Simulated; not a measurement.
With the unnamed program at the r²SCAN level (PAW), Sr in the fcc (Cu type) structure (Fm-3m) relaxes to a = 6.099 Å. Sr has 12 nearest neighbours from 4.31 Å (cuboctahedral).

Electronic character: metallic (no gap). Gap from r²SCAN with spin–orbit coupling: none (metallic).

The relaxed-ion elastic constants in GPa are C11 = 15.1, C12 = 10.6, C44 = 11.2. The elastic constants imply a Debye temperature near 132 K.

Measured, for comparison: a (Å) 6.045 [static lattice; 0 K; as given in Gábor I. Csonka, John P. Perdew, Adrienn Ruzsinszky et al., Physical Review B (2009), arXiv:0903.4037] against 6.099; C11 (GPa) 15.0 [temperature not stated; as given in Michael J. Mehl, Dimitrios A. Papaconstantopoulos, Physical review. B, Condensed matter (1996), arXiv:mtrl-th/9602003] against 15.1. The calculation is for a static lattice.

The cell was relaxed with r²SCAN under the symmetry of its start. As this level gives no gap, shear constants depend on the k-mesh and smearing (Fermi–Dirac, 0.1 eV here). Scalar-relativistic: spin–orbit coupling is off unless named, which matters more the heavier the elements.

Potentials: the later of the program's two PAW sets.
